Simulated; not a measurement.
# AlNH (quartet): from Hartree-Fock to the top rungs at scale of all distances = 0.870, 6-31G

How much of the correlation energy of AlNH (quartet) does each wave-function method recover here?

Computed with an electronic-structure code, Gaussian basis. Level: 6-31G, core rule «outside noble gas», up to 6 orbitals frozen.

Plan: UHF; CCSD(T) on ROHF; CCSD(T) on UHF; BCCD(T) on ROHF; CISD; CCSDT(Q) on ROHF; CCSDT(Q) on UHF; CCSDTQ on ROHF; CASSCF and MRCISD+Q, 5 electrons in 5 orbitals; CASSCF and NEVPT2, 5 electrons in 5 orbitals; Full CI.

19 further runs of the same task are left out: 3 for a known fault of the program, 11 that didn't finish, 5 set aside as unsound or not needed.

**1. The geometry**

The geometry derives from a PBE0/def2-TZVP stationary point (not a proven minimum). All distances are scaled together.

3 atoms, charge 0, spin multiplicity 4.

Atoms are counted from 1 here; the program's logs count them from 0.

Bond lengths: Al1–N2 1.661 Å, N2–H3 0.895 Å. Angles: Al1–N2–H3 108.4°.

In the tables R marks a restricted open-shell determinant and U an unrestricted one; 'pair' is the active space of 5 electrons in 5 orbitals; energies count from the table's Hartree-Fock row.

**2. UHF**

in.yaml

```yaml
crystal:
  periodic: [false, false, false]
  atoms:
    - {symbol: Al, position_ang: [0.000000, -0.027742, 0.600254]}
    - {symbol: N, position_ang: [0.000000, 0.105160, -1.055225]}
    - {symbol: H, position_ang: [0.000000, -0.718728, -1.404414]}
basis:
  gaussian: {orbitals: 6-31G}
magnetization: {spin_polarized: true, initial_magnetization: 3}
hamiltonian: {xc: hf}
output: {orbitals: {seedname: orbitals}}
```

The run is started by

```
$ dft run in.yaml --threads 1 --pin off --events-out ev --progress --plain --max-ram 2393MiB
```

Log:

```text
Functional definition: HF
  name "HF"
  cite "Fock, Z. Phys. 61, 126 (1930) doi:10.1007/BF01340294"
  parent pbe
  exchange = exact_x
  correlation = 0
303 factors; integrals over basis functions are off by at most 3.0e-4 eV
mean field evaluation 1: about -8073.1784 eV, gradient 1.2e1 eV
mean field evaluation 2: about -8073.1838 eV, gradient 1.2e1 eV
mean field evaluation 4: about -8074.2728 eV, gradient 2.1e0 eV
mean field evaluation 8: about -8074.4142 eV, gradient 1.8e-1 eV
mean field evaluation 16: about -8074.4177 eV, gradient 1.6e-1 eV
mean field evaluation 32: about -8074.4152 eV, gradient 5.7e-2 eV
mean field evaluation 64: about -8074.2495 eV, gradient 7.2e-1 eV
mean field evaluation 96: about -8074.1107 eV, gradient 1.2e-1 eV
mean field evaluation 128: about -8073.6257 eV, gradient 2.2e0 eV
mean field evaluation 160: about -8073.8879 eV, gradient 8.9e-1 eV
mean field evaluation 192: about -8074.2694 eV, gradient 5.9e-2 eV
mean field evaluation 224: about -8074.4153 eV, gradient 1.4e-5 eV
mean field -8074.41815872 eV, -296.7293942958 hartree, gradient 6.3e-6 eV, S^2 3.756731; 7 other end points of the search recorded, 0 dependent functions left out
reference -8074.41815872 eV, -296.7293942958 hartree; 12, 9 occupied and 12, 15 virtual orbitals, 303 factors
Total energy: -8074.41815872 eV, -296.7293942958 hartree
```

Wall time 0.36 s (1 thread of Arm Neoverse V2, shared host).

From the report: ⟨S²⟩ of the determinant 3.757 (pure quartet: 3.75).

**3. CCSD(T) on ROHF**

Edit in.yaml of step 2 so:

```diff
@@ -8,4 +8,3 @@
   gaussian: {orbitals: 6-31G}
-magnetization: {spin_polarized: true, initial_magnetization: 3}
-hamiltonian: {xc: hf}
-output: {orbitals: {seedname: orbitals}}
+magnetization: {spin_polarized: false, initial_magnetization: 3}
+correlation: {method: ccsd_t, electrons: outside_noble_gas}
```

The command is unchanged.

Log, shortened:

```text
Functional definition: HF
  name "HF"
  cite "Fock, Z. Phys. 61, 126 (1930) doi:10.1007/BF01340294"
  parent pbe
[...]
303 factors; integrals over basis functions are off by at most 3.0e-4 eV
[...]
mean field -8074.35553731 eV, -296.7270930013 hartree, gradient 3.5e-6 eV, S^2 3.750000; 20 other end points of the search recorded, 0 dependent functions left out
[...]
determinant -8074.35553731 eV, -296.7270930013 hartree, with singles and doubles -8077.26761755 eV, -296.8341099762 hartree
determinant -8074.35118321 eV, -296.7269329910 hartree, with singles and doubles -8077.26405441 eV, -296.8339790334 hartree
determinant -8074.19384630 eV, -296.7211509663 hartree, with singles and doubles -8077.11196624 eV, -296.8283898960 hartree
determinant -8074.07831079 eV, -296.7169051148 hartree, with singles and doubles -8076.99501441 eV, -296.8240919958 hartree
[...]
determinant -8074.35553731 eV, -296.7270930013 hartree, with singles and doubles -8077.27022541 eV, -296.8342058134 hartree
determinant -8074.35118321 eV, -296.7269329910 hartree, with singles and doubles -8077.26743480 eV, -296.8341032605 hartree
determinant -8074.19384630 eV, -296.7211509663 hartree, with singles and doubles -8077.13105057 eV, -296.8290912323 hartree
determinant -8074.07831079 eV, -296.7169051148 hartree, with singles and doubles -8077.02204391 eV, -296.8250853116 hartree
6 core orbitals not correlated: weight in the atoms' cores, before any rotation towards them, 1.000 or more for the frozen orbitals, at most 0.000 for the correlated occupied ones
reference -8074.35553731 eV, -296.7270930013 hartree; 6, 3 occupied and 12, 15 virtual orbitals, 303 factors
second order -2.48939030 eV of doubles, -0.03246889 eV of singles
cycle   1  -2.91468713 eV  change    9.7e-7 eV  update   5.3e-6
perturbative correction -0.05664018 eV, -0.0020814884 hartree
Total energy: -8077.32686462 eV, -296.8362872662 hartree
```

Run time: 1.5 s. Hardware: 1 thread of Arm Neoverse V2, shared host.

From the report: correlation -2.9713 eV; T1 0.030; largest double amplitude 0.03.

**4. CCSD(T) on UHF**

Edit in.yaml of step 3 so:

```diff
@@ -8,3 +8,3 @@
   gaussian: {orbitals: 6-31G}
-magnetization: {spin_polarized: false, initial_magnetization: 3}
+magnetization: {spin_polarized: true, initial_magnetization: 3}
 correlation: {method: ccsd_t, electrons: outside_noble_gas}
```

Launched as before.

Log, shortened:

```text
Functional definition: HF
  name "HF"
  cite "Fock, Z. Phys. 61, 126 (1930) doi:10.1007/BF01340294"
  parent pbe
[...]
303 factors; integrals over basis functions are off by at most 3.0e-4 eV
[...]
mean field -8074.41815872 eV, -296.7293942958 hartree, gradient 4.1e-6 eV, S^2 3.756731; 22 other end points of the search recorded, 0 dependent functions left out
determinant -8074.41815872 eV, -296.7293942958 hartree, with singles and doubles -8077.27076515 eV, -296.8342256487 hartree
determinant -8074.41531325 eV, -296.7292897268 hartree, with singles and doubles -8077.26752238 eV, -296.8341064789 hartree
determinant -8074.26662896 eV, -296.7238256799 hartree, with singles and doubles -8077.11531766 eV, -296.8285130585 hartree
determinant -8074.11364798 eV, -296.7182037325 hartree, with singles and doubles -8076.99643324 eV, -296.8241441368 hartree
[...]
determinant -8074.41815872 eV, -296.7293942958 hartree, with singles and doubles -8077.27277288 eV, -296.8342994311 hartree
determinant -8074.41531325 eV, -296.7292897268 hartree, with singles and doubles -8077.27013439 eV, -296.8342024685 hartree
determinant -8074.26662896 eV, -296.7238256799 hartree, with singles and doubles -8077.13356708 eV, -296.8291837124 hartree
determinant -8074.11364798 eV, -296.7182037325 hartree, with singles and doubles -8077.02350410 eV, -296.8251389723 hartree
6 core orbitals not correlated: weight in the atoms' cores, before any rotation towards them, 1.000 or more for the frozen orbitals, at most 0.000 for the correlated occupied ones
reference -8074.41815872 eV, -296.7293942958 hartree; 6, 3 occupied and 12, 15 virtual orbitals, 303 factors
second order -2.47107407 eV of doubles, -0.00000000 eV of singles
cycle   1  -2.85461209 eV  change    2.1e-6 eV  update   5.6e-6
perturbative correction -0.05472449 eV, -0.0020110878 hartree
Total energy: -8077.32749530 eV, -296.8363104429 hartree
```

Run time: 1.8 s. Hardware: 1 thread of Arm Neoverse V2, shared host.

From the report: ⟨S²⟩ of the determinant 3.757 (pure quartet: 3.75); correlation -2.9093 eV; T1 0.025; largest double amplitude 0.03.

**5. BCCD(T) on ROHF**

Edit in.yaml of step 4 so:

```diff
@@ -8,3 +8,3 @@
   gaussian: {orbitals: 6-31G}
-magnetization: {spin_polarized: true, initial_magnetization: 3}
-correlation: {method: ccsd_t, electrons: outside_noble_gas}
+magnetization: {spin_polarized: false, initial_magnetization: 3}
+correlation: {method: bccd_t, electrons: outside_noble_gas}
```

Same command.

Log, shortened:

```text
Functional definition: HF
  name "HF"
  cite "Fock, Z. Phys. 61, 126 (1930) doi:10.1007/BF01340294"
  parent pbe
[...]
303 factors; integrals over basis functions are off by at most 3.0e-4 eV
[...]
mean field -8074.35553731 eV, -296.7270930013 hartree, gradient 3.5e-6 eV, S^2 3.750000; 20 other end points of the search recorded, 0 dependent functions left out
[...]
determinant -8074.35553731 eV, -296.7270930013 hartree, with singles and doubles -8077.26761755 eV, -296.8341099762 hartree
determinant -8074.35118321 eV, -296.7269329910 hartree, with singles and doubles -8077.26405441 eV, -296.8339790334 hartree
determinant -8074.19384630 eV, -296.7211509663 hartree, with singles and doubles -8077.11196624 eV, -296.8283898960 hartree
determinant -8074.07831079 eV, -296.7169051148 hartree, with singles and doubles -8076.99501441 eV, -296.8240919958 hartree
[...]
determinant -8074.35118321 eV, -296.7269329910 hartree, with singles and doubles -8077.26743480 eV, -296.8341032605 hartree
determinant -8074.19384630 eV, -296.7211509663 hartree, with singles and doubles -8077.13105057 eV, -296.8290912323 hartree
determinant -8074.07831079 eV, -296.7169051148 hartree, with singles and doubles -8077.02204391 eV, -296.8250853116 hartree
6 core orbitals not correlated: weight in the atoms' cores, before any rotation towards them, 1.000 or more for the frozen orbitals, at most 0.000 for the correlated occupied ones
reference -8074.35553731 eV, -296.7270930013 hartree; 6, 3 occupied and 12, 15 virtual orbitals, 303 factors
second order -2.48939030 eV of doubles, -0.03246889 eV of singles
cycle   1  -2.90663153 eV  change    8.1e-3 eV  update   1.3e-2
[...]
cycle  18  -2.90385484 eV  change    1.2e-6 eV  update   1.0e-5
perturbative correction -0.06589522 eV, -0.0024216046 hartree
Total energy: -8077.32528736 eV, -296.8362293028 hartree
```

Wall time 1.8 s (1 thread of Arm Neoverse V2, shared host).

From the report: correlation -2.9698 eV; largest double amplitude 0.04.

**6. CISD**

Edit in.yaml of step 5 so:

```diff
@@ -9,2 +9,2 @@
 magnetization: {spin_polarized: false, initial_magnetization: 3}
-correlation: {method: bccd_t, electrons: outside_noble_gas}
+correlation: {active_space: {ras: {orbitals: [3, 3, 12], electrons: 9, max_holes: 2, max_particles: 2}, fixed_orbitals: true}}
```

Same command.

Log:

```text
Functional definition: HF
  name "HF"
  cite "Fock, Z. Phys. 61, 126 (1930) doi:10.1007/BF01340294"
  parent pbe
  exchange = exact_x
  correlation = 0
303 factors; integrals over basis functions are off by at most 3.0e-4 eV
mean field evaluation 1: about -8073.1849 eV, gradient 1.5e1 eV
mean field evaluation 2: about -8073.1892 eV, gradient 1.5e1 eV
mean field evaluation 4: about -8074.2620 eV, gradient 3.5e0 eV
mean field evaluation 8: about -8074.3510 eV, gradient 1.2e-1 eV
mean field evaluation 16: about -8074.3548 eV, gradient 2.2e-1 eV
mean field evaluation 32: about -8074.3512 eV, gradient 2.0e-6 eV
mean field evaluation 64: about -8074.3215 eV, gradient 1.7e0 eV
mean field evaluation 96: about -8073.9758 eV, gradient 3.7e0 eV
mean field evaluation 128: about -8074.3440 eV, gradient 9.8e-2 eV
mean field -8074.35553731 eV, -296.7270930013 hartree, gradient 3.5e-6 eV, S^2 3.750000; 17 other end points of the search recorded, 0 dependent functions left out
reference -8074.35553731 eV, -296.7270930013 hartree; 12, 9 occupied and 12, 15 virtual orbitals, 303 factors
state -8077.17232259 eV, -296.8306079512 hartree
Total energy: -8077.17232259 eV, -296.8306079512 hartree
```

Run time: 0.75 s. Hardware: 1 thread of Arm Neoverse V2, shared host.

From the report: 17,785 determinants.

**7. CCSDT(Q) on ROHF**

Edit in.yaml of step 6 so:

```diff
@@ -9,2 +9,2 @@
 magnetization: {spin_polarized: false, initial_magnetization: 3}
-correlation: {active_space: {ras: {orbitals: [3, 3, 12], electrons: 9, max_holes: 2, max_particles: 2}, fixed_orbitals: true}}
+correlation: {method: ccsdt_q, electrons: outside_noble_gas}
```

Same command.

Log, shortened:

```text
Functional definition: HF
  name "HF"
  cite "Fock, Z. Phys. 61, 126 (1930) doi:10.1007/BF01340294"
  parent pbe
[...]
514 factors; integrals over basis functions are off by at most 1.2e-7 eV
[...]
mean field -8074.35569715 eV, -296.7270988754 hartree, gradient 1.9e-6 eV, S^2 3.750000; 20 other end points of the search recorded, 0 dependent functions left out
[...]
determinant -8074.35569715 eV, -296.7270988754 hartree, with singles and doubles -8077.26778097 eV, -296.8341159818 hartree
determinant -8074.35134059 eV, -296.7269387748 hartree, with singles and doubles -8077.26421522 eV, -296.8339849430 hartree
determinant -8074.19402286 eV, -296.7211574549 hartree, with singles and doubles -8077.11214824 eV, -296.8283965844 hartree
determinant -8074.07849087 eV, -296.7169117324 hartree, with singles and doubles -8076.99519630 eV, -296.8240986800 hartree
[...]
determinant -8074.35134059 eV, -296.7269387748 hartree, with singles and doubles -8077.26759549 eV, -296.8341091656 hartree
determinant -8074.19402286 eV, -296.7211574549 hartree, with singles and doubles -8077.13123253 eV, -296.8290979192 hartree
determinant -8074.07849087 eV, -296.7169117324 hartree, with singles and doubles -8077.02222613 eV, -296.8250920079 hartree
6 core orbitals not correlated: weight in the atoms' cores, before any rotation towards them, 1.000 or more for the frozen orbitals, at most 0.000 for the correlated occupied ones
reference -8074.35569715 eV, -296.7270988754 hartree; 6, 3 occupied and 12, 15 virtual orbitals, 514 factors
second order -2.48941600 eV of doubles, -0.03246813 eV of singles
cycle   1  -2.73015254 eV  change   -2.1e-1 eV  update   6.4e-2
[...]
cycle  62  -2.98362551 eV  change   -5.9e-7 eV  update   1.1e-6
perturbative correction -0.00576330 eV, -0.0002117972 hartree
Total energy: -8077.34508596 eV, -296.8369568879 hartree
```

Wall time 4.3 s (1 thread of Arm Neoverse V2, shared host).

From the report: correlation -2.9894 eV; T1 0.031; largest double amplitude 0.04.

(Part 1 of 2 ends here.)
